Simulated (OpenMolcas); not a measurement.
# OH (SMILES [OH]): a chain of runs

We compute the energy (UHF/pcseg-0), then the energy (CASSCF(3,3)/pcseg-0), then a single-point energy (CASPT2(3,3)/pcseg-0), then a single-point energy (SC-NEVPT2(3,3)/pcseg-0), then a single-point energy (MRCI(3,3)/pcseg-0) of OH. 

The calculation is run with OpenMolcas 26.06.

2 further runs of the same task are left out: 2 set aside as unsound or not needed.

**What is known from experiment.**

The best established values for the free radical concern the A ²Σ⁺–X ²Π transition. Comb-referenced laser-induced fluorescence on a cold molecular beam puts the v = 0 origin of A at 971954529.2 MHz for ¹⁶OH and at 973940524.8 MHz for ¹⁶OD, the latter with errors of 0.021 and 0.062 MHz [1]. These are origins of an effective Hamiltonian written in N². The stretch is softer in A than in X, so zero-point energy lowers the origin by roughly 280 cm⁻¹ in OH and 200 cm⁻¹ in OD relative to the difference between the potential minima.

For OD, a fit to earlier term values gives 32528.873 cm⁻¹, counted from the lowest X level [2]. This is about 42 cm⁻¹ above the beam value because the zero of energy differs.

The rotational constants of A (v = 0) are 508601.5809 ± 0.0053 MHz for OH and 271124.841 ± 0.013 MHz for OD [1]. For X (v = 0), a global fit from earlier work gives 555661.4693 and 296158.6891 MHz [1], while another set based on earlier data has 18.5504 and 9.8831 cm⁻¹ [2]. The two OH values differ by about 0.016 cm⁻¹, probably through the form of the Hamiltonian. The spin-orbit constant of X in OH, also from earlier data, is −139.0746 cm⁻¹ [2].

Hyperfine constants of A (v = 0) come from fits that join the beam lines to earlier splittings. For the proton, b_F is 772.077 ± 0.026 MHz and c is 161.732 ± 0.068 MHz; for the deuteron they are 118.468 ± 0.020 and 24.863 ± 0.056 MHz, with eQq₀ = 0.277 ± 0.026 MHz [1]. The ratios of H to D, near 6.5, are those expected from the nuclear moments.

The D ²Σ⁻ state was measured by vacuum-ultraviolet Fourier-transform absorption in discharges through water vapour and helium. Counted from the lowest X level, its v = 0 and v = 1 origins are 81798.3457 ± 0.0084 and 84361.745 ± 0.033 cm⁻¹ in OH, and 81904.8700 ± 0.0092 and 83813.5024 ± 0.0059 cm⁻¹ in OD [2]. The vibrational intervals are thus 2563.40 and 1908.63 cm⁻¹. In OD, B is 8.22893 ± 0.00045 cm⁻¹ for v = 0 and 8.0568 ± 0.0059 cm⁻¹ for v = 1 [2].

Matrix values are less direct. The OH stretch lies at 3548.5 cm⁻¹ in irradiated, carbon-doped solid argon at 10 K [4]. A harmonic frequency for the free radical should be roughly 190 cm⁻¹ higher, mostly through anharmonicity, with some 20 cm⁻¹ due to the matrix. In solid neon at 7 K, OH from photolysed trace water shows sharp lines at 308 and 283 nm [3], which match the 0–0 and 1–0 bands of A–X.

The most doubtful value for structural comparison is B = 15.201 ± 0.014 cm⁻¹ for D (v = 0) in OH, a locally perturbed level fitted with higher-order terms [2]. It is about two per cent below what mass scaling from OD gives.

Sources

[1] "Precision spectra of $A\, ^2\Sigma^+,v'=0 \leftarrow X\, ^2\Pi_{3/2},v''=0,J''=3/2$ transitions in $^{16}$OH and $^{16}$OD" (2018, arXiv:1805.10194)
[2] "High-resolution one-photon absorption spectroscopy of the $D\,{}^2\Sigma^- \leftarrow X\,{}^2\Pi$ system of radical OH and OD" (2017, arXiv:1709.02509)
[3] "Can neutral and ionized PAHs be carriers of the UV extinction bump and the diffuse interstellar bands?" (2011, arXiv:1108.2972)
[4] "Laboratory experiments on the low temperature formation of carbonaceous grains in the ISM" (2017, arXiv:1710.08445)

The runs below aren't set against these values.

### 1 Starting point

OH has 2 atoms, charge 0, and is taken as a doublet. SMILES: `[OH]`. The O1–H2 distance was set to 2.409 Å, away from the relaxed value.

### 2 The energy at UHF/pcseg-0 (run 1)

coord.xyz reads:

```xyz
2

O      1.647053    -0.527311     0.849706
H     -0.411770     0.131830    -0.212430
```

step1.inp reads:

```
&gateway
baslib=$CurrDir
coord=coord.xyz
basis=pcseg-0
group=NoSym
&seward
&scf
uhf
spin=2
scramble=0.25
prorbitals=1 1
```

The basis set pcseg-0 is read from a file made from the Basis Set Exchange's data (not shown).

Run with:

```bash
$ export MOLCAS_MEM=1860
$ pymolcas step1.inp > step1.log
```

What it wrote, shortened:

```text
--- Start Module: gateway ---
[...]
--- Stop Module: gateway /rc=_RC_ALL_IS_WELL_ ---
--- Start Module: seward ---
[...]
      Basis functions           11
--- Stop Module: seward /rc=_RC_ALL_IS_WELL_ ---
--- Start Module: scf ---
[...]
       Convergence after  18 Iterations
[...]
::    Total SCF energy                                -75.0806048847
[...]
      Total spin, S                                     0.9065934765
[...]
      Total electronic charge=    9.000000
      Total            charge=   -0.000000
[...]
      Dipole Moment (debye):
      Origin of the operator (angstrom)=    1.5250   -0.4882    0.7867
                   X= -6.4590E-03               Y=  2.1549E-03               Z= -3.3679E-03           Total=  7.5964E-03
      Quadrupole Moment (debye*angstrom):
[...]
--- Stop Module: scf /rc=_RC_ALL_IS_WELL_ ---
[...]
```

It took 1.1 s on 1 thread of Intel Xeon 6975P-C (Granite Rapids), shared host; peak memory 0.37 GiB.

### 3 A single-point energy at CASSCF(3,3)/pcseg-0 (run 2)

coord.xyz is that of step 2.

step2.inp reads:

```
>>> EXPORT MOLCAS_PRINT=2

&gateway
 baslib=$CurrDir
 coord=coord.xyz
 basis=pcseg-0
 group=NoSym

&seward

&rasscf
 fileorb=$CurrDir/step1.UnaOrb
 spin=2
 nactel=3 0 0
 inactive=3
 ras2=3
 orblisting=Nothing
 orbappear=Compact
```

The basis set pcseg-0 is read from a file made from the Basis Set Exchange's data (not shown).

Run with:

```bash
$ export MOLCAS_MEM=1860
$ pymolcas step2.inp > step2.log
```

What it wrote, shortened:

```text
--- Start Module: gateway ---
[...]
--- Stop Module: gateway /rc=_RC_ALL_IS_WELL_ ---
--- Start Module: seward ---
[...]
      Basis functions           11
--- Stop Module: seward /rc=_RC_ALL_IS_WELL_ ---
--- Start Module: rasscf ---
[...]
      Number of active orbitals                  3
[...]
      Spin quantum number                      0.5
[...]
      Active orbitals                            3
[...]
      Number of CSFs                             8
[...]
      Number of root(s) required                 1
[...]
      Convergence after 12 iterations
[...]
      printout of CI-coefficients larger than  0.05 for root  1
      energy=     -75.081501
      conf/sym  111     Coeff  Weight
             1  2u0  -0.72162 0.52074
             4  udu  -0.38847 0.15091
             6  uud  -0.22428 0.05030
             8  0u2  -0.52731 0.27806
      Natural orbitals and occupation numbers for root  1
      sym 1:   1.242679   1.000000   0.757321
      ************************************************************************************************************************
      *                                                    Final results                                                     *
[...]
::    RASSCF root number  1 Total energy:    -75.08150068
[...]
      Total electronic charge=    9.000000
      Total            charge=   -0.000000
[...]
      Dipole Moment (debye):
      Origin of the operator (angstrom)=    1.5250   -0.4882    0.7867
                   X= -4.3156E-02               Y=  1.3816E-02               Z= -2.2264E-02           Total=  5.0487E-02
      Quadrupole Moment (debye*angstrom):
[...]
--- Stop Module: rasscf /rc=_RC_ALL_IS_WELL_ ---
[...]
```

Wall time 1.1 s (1 thread of Intel Xeon 6975P-C (Granite Rapids), shared host); peak memory 0.37 GiB.

### 4 The energy at CASPT2(3,3)/pcseg-0 (run 3)

coord.xyz is that of step 3.

step3.input reads:

```
&GATEWAY
  BasLib
  $CurrDir
  Coord
  coord.xyz
  Basis
  pcseg-0
  Group
  NoSym

&SEWARD

&RASSCF
  FileOrb
  $CurrDir/step2.RasOrb
  Spin
  2
  Nactel
  3 0 0
  Inactive
  3
  Ras2
  3
  OrbListing
  Nothing
  OrbAppear
  Compact

&CASPT2
  Imaginary
  0.1
  Frozen
  1
```

The basis set pcseg-0 is read from a file made from the Basis Set Exchange's data (not shown).

Run with:

```bash
$ export MOLCAS_MEM=1860
$ pymolcas step3.input > step3.log
```

What it wrote, shortened:

```text
--- Start Module: gateway ---
[...]
--- Stop Module: gateway /rc=_RC_ALL_IS_WELL_ ---
[...]
      Basis functions           11
[...]
--- Start Module: rasscf ---
[...]
      Number of active orbitals                  3
[...]
      Spin quantum number                      0.5
[...]
      Active orbitals                            3
[...]
      Number of CSFs                             8
[...]
      Number of root(s) required                 1
[...]
      Convergence after  4 iterations
[...]
      printout of CI-coefficients larger than  0.05 for root  1
      energy=     -75.081501
      conf/sym  111     Coeff  Weight
             1  2u0  -0.72162 0.52074
             4  udu  -0.38847 0.15091
             6  uud  -0.22428 0.05030
             8  0u2  -0.52731 0.27806
      Natural orbitals and occupation numbers for root  1
      sym 1:   1.242679   1.000000   0.757321
      ************************************************************************************************************************
      *                                                    Final results                                                     *
[...]
::    RASSCF root number  1 Total energy:    -75.08150068
[...]
      Total electronic charge=    9.000000
      Total            charge=   -0.000000
[...]
      Dipole Moment (debye):
      Origin of the operator (angstrom)=    1.5250   -0.4882    0.7867
                   X= -4.3154E-02               Y=  1.3816E-02               Z= -2.2263E-02           Total=  5.0486E-02
      Quadrupole Moment (debye*angstrom):
[...]
--- Stop Module: rasscf /rc=_RC_ALL_IS_WELL_ ---
--- Start Module: caspt2 ---
[...]
 ###    WARNING: User changed nr of frozen orbitals.                         ###
 ###############################################################################
[...]
      E2 (Variational):          -0.0571970984
      Total energy:             -75.1386977798
[...]
      Reference weight:           0.98669
[...]
::    CASPT2 Root  1     Total energy:    -75.13869778
[...]
--- Stop Module: caspt2 /rc=_RC_ALL_IS_WELL_ ---
[...]
```

Run time: 1.1 s. Hardware: 1 thread of Intel Xeon 6975P-C (Granite Rapids), shared host; peak memory 0.37 GiB.

### 5 A single-point energy at SC-NEVPT2(3,3)/pcseg-0 (run 4)

coord.xyz is that of step 4.

step4.inp reads:

```
>>> EXPORT MOLCAS_PRINT=2

&gateway
  baslib = $CurrDir
  coord = coord.xyz
  basis = pcseg-0
  group = NoSym

&seward

&rasscf
  fileorb = $CurrDir/step2.RasOrb
  spin = 2
  nactel = 3 0 0
  inactive = 3
  ras2 = 3
  orblisting = Nothing
  orbappear = Compact

&caspt2
  sc-nevpt2
  frozen = 1
```

The basis set pcseg-0 is read from a file made from the Basis Set Exchange's data (not shown).

Run with:

```bash
$ export MOLCAS_MEM=1860
$ pymolcas step4.inp > step4.log
```

What it wrote, shortened:

```text
--- Start Module: gateway ---
[...]
--- Stop Module: gateway /rc=_RC_ALL_IS_WELL_ ---
[...]
      Basis functions           11
[...]
--- Start Module: rasscf ---
[...]
      Number of active orbitals                  3
[...]
      Spin quantum number                      0.5
[...]
      Active orbitals                            3
[...]
      Number of CSFs                             8
[...]
      Number of root(s) required                 1
[...]
      Convergence after  4 iterations
[...]
      printout of CI-coefficients larger than  0.05 for root  1
      energy=     -75.081501
      conf/sym  111     Coeff  Weight
             1  2u0  -0.72162 0.52074
             4  udu  -0.38847 0.15091
             6  uud  -0.22428 0.05030
             8  0u2  -0.52731 0.27806
      Natural orbitals and occupation numbers for root  1
      sym 1:   1.242679   1.000000   0.757321
      ************************************************************************************************************************
      *                                                    Final results                                                     *
[...]
::    RASSCF root number  1 Total energy:    -75.08150068
[...]
      Total electronic charge=    9.000000
      Total            charge=   -0.000000
[...]
      Dipole Moment (debye):
      Origin of the operator (angstrom)=    1.5250   -0.4882    0.7867
                   X= -4.3154E-02               Y=  1.3816E-02               Z= -2.2263E-02           Total=  5.0486E-02
      Quadrupole Moment (debye*angstrom):
[...]
--- Stop Module: rasscf /rc=_RC_ALL_IS_WELL_ ---
--- Start Module: caspt2 ---
[...]
 ###    WARNING: User changed nr of frozen orbitals.                         ###
 ###############################################################################
[...]
      E2 (Variational):          -0.0545788870
[...]
      E2 (Variational):          -0.0545475022
      Total energy:             -75.1360481836
[...]
      Reference weight:           0.98788
[...]
::    SC-NEVPT2 Root  1     Total energy:    -75.13604818
[...]
--- Stop Module: caspt2 /rc=_RC_ALL_IS_WELL_ ---
[...]
```

Wall time 1.1 s (1 thread of Intel Xeon 6975P-C (Granite Rapids), shared host); peak memory 0.37 GiB.

### 6 A single-point energy at MRCI(3,3)/pcseg-0 (run 5)

coord.xyz is that of step 5.

step5.inp reads:

```
&gateway
baslib = $CurrDir
coord = coord.xyz
basis = pcseg-0
group = NoSym
&seward
&rasscf
fileorb = $CurrDir/step2.RasOrb
spin = 2
nactel = 3 0 0
inactive = 3
ras2 = 3
orblisting = Nothing
orbappear = Compact
&motra
lumorb
frozen = 1
&guga
electrons = 7
spin = 2
inactive = 2
active = 3
ciall = 1
&mrci
sdci
```

The basis set pcseg-0 is read from a file made from the Basis Set Exchange's data (not shown).

Run with:

```bash
$ export MOLCAS_MEM=1860
$ pymolcas step5.inp > step5.log
```

What it wrote, shortened:

```text
--- Start Module: gateway ---
[...]
--- Stop Module: gateway /rc=_RC_ALL_IS_WELL_ ---
[...]
      Basis functions           11
[...]
      Number of active orbitals                  3
[...]
      Spin quantum number                      0.5
[...]
      Active orbitals                            3
[...]
      Number of CSFs                             8
[...]
      Number of root(s) required                 1
[...]
      Convergence after  4 iterations
[...]
      printout of CI-coefficients larger than  0.05 for root  1
      energy=     -75.081501
      conf/sym  111     Coeff  Weight
             1  2u0  -0.72162 0.52074
             4  udu  -0.38847 0.15091
             6  uud  -0.22428 0.05030
             8  0u2  -0.52731 0.27806
      Natural orbitals and occupation numbers for root  1
      sym 1:   1.242679   1.000000   0.757321
      ************************************************************************************************************************
      *                                                    Final results                                                     *
[...]
::    RASSCF root number  1 Total energy:    -75.08150068
[...]
      Dipole Moment (debye):
      Origin of the operator (angstrom)=    1.5250   -0.4882    0.7867
                   X= -4.3154E-02               Y=  1.3816E-02               Z= -2.2263E-02           Total=  5.0486E-02
      Quadrupole Moment (debye*angstrom):
[...]
      *** WARNING: Default frozen orbitals is overwritten by user input.
      *** Default values:   1
[...]
--- Start Module: guga ---
[...]
--- Stop Module: guga /rc=_RC_ALL_IS_WELL_ ---
--- Start Module: mrci ---
[...]
       (But an ACPF correction will be computed)
       USE THE DEFAULT ACPF G-VALUE GFAC=  0.28571428571428570
[...]
                      CI ENERGY:   -75.14406358
[...]
                ACPF CORRECTION:    -0.00074600
[...]
      Total electronic charge=    9.000000
      Total            charge=   -0.000000
[...]
     ACPF CORRECTION:     -0.00074600
[...]
  CI State   1     Total energy:    -75.14406358     QDav:     -0.00104940     QACPF:     -0.00074600
[...]
--- Stop Module: mrci /rc=_RC_ALL_IS_WELL_ ---
[...]
```

It took 1.1 s on 1 thread of Intel Xeon 6975P-C (Granite Rapids), shared host; peak memory 0.37 GiB.

### 7 What came out

| quantity | value |
| --- | --- |
| run 1, UHF/pcseg-0: total energy | -75.08060 Eh |
| run 1, UHF/pcseg-0: dipole moment | 0.01 D |
| run 1, UHF/pcseg-0: HOMO energy (highest over α and β) | -13.58 eV |
| run 1, UHF/pcseg-0: LUMO energy (lowest over α and β) | 2.15 eV |
| run 1, UHF/pcseg-0: ⟨S²⟩ | 1.729 |
| run 2, CASSCF(3,3)/pcseg-0: total energy | -75.08150 Eh |
| run 2, CASSCF(3,3)/pcseg-0: dipole moment (CASSCF density) | 0.05 D |
| run 3, CASPT2(3,3)/pcseg-0: total energy | -75.13870 Eh |
| run 3, CASPT2(3,3)/pcseg-0: dipole moment (CASSCF density) | 0.05 D |
| run 4, SC-NEVPT2(3,3)/pcseg-0: total energy | -75.13605 Eh |
| run 4, SC-NEVPT2(3,3)/pcseg-0: dipole moment (CASSCF density) | 0.05 D |
| run 5, MRCI(3,3)/pcseg-0: total energy | -75.14406 Eh |
| run 5, MRCI(3,3)/pcseg-0: dipole moment (CASSCF density) | 0.05 D |

**Reading.** ⟨S²⟩ (run 1, UHF/pcseg-0) is 1.73 where a pure doublet has 0.75: the reference is spin-contaminated.
